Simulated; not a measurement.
# Band gap of GaS (P6₃/mmc, No. 194): levels of theory against measurement

Reference value: 2.5 eV (measured, temperature not stated, no zero-point or thermal correction, compiled measured gap; kind and temperature not stated; as tabulated in Kothakonda et al. (2022), arXiv:2208.02841).

```tsv
level (code)	value (eV)	cell (Å³/atom)	difference (eV)
PBEsol	1.73 (indirect)	22.08	-0.77
dielectric-dependent PBEsol hybrid	2.65 (indirect)	22.10	+0.15
HSE06	2.56 (indirect)	22.10	+0.06
PBE0	3.25 (indirect)	22.10	+0.75
```

Once the reference is moved by up to 0.18 eV (a margin picked here for doubts on the reference and the settings, and for temperature and zero-point motion) and values within 0.03 eV count as equal, the nearest can be HSE06 (+0.06 eV) or dielectric-dependent PBEsol hybrid (+0.15 eV). By the same margin the farthest can be PBEsol (-0.77 eV) or PBE0 (+0.75 eV). Within 0.5 eV: dielectric-dependent PBEsol hybrid, HSE06.

Semilocal Kohn–Sham gaps run low as a rule, and all computed gaps are for a static lattice, while measured ones hold electron–phonon shifts unless said otherwise. Spin–orbit coupling is included only where a level's name says +SOC; with heavier elements it mostly lowers gaps and can invert bands.  The dielectric-dependent PBEsol hybrid took an exact-exchange fraction of 0.161 (1/ε∞ as computed). PBEsol, dielectric-dependent PBEsol hybrid, HSE06, PBE0: the cell comes from a level without a dispersion term, which matters for the spacing of layers, chains or molecules. Values are at the PBEsol cell; PBEsol at the level's own relaxed cell. Cutoffs and k meshes differ between the levels. The program's density-functional and Hartree–Fock values are scalar-relativistic unless marked +SOC, with PAW data made under PBE.

Differences are worked out from the printed values.

The program is a first-principles code.
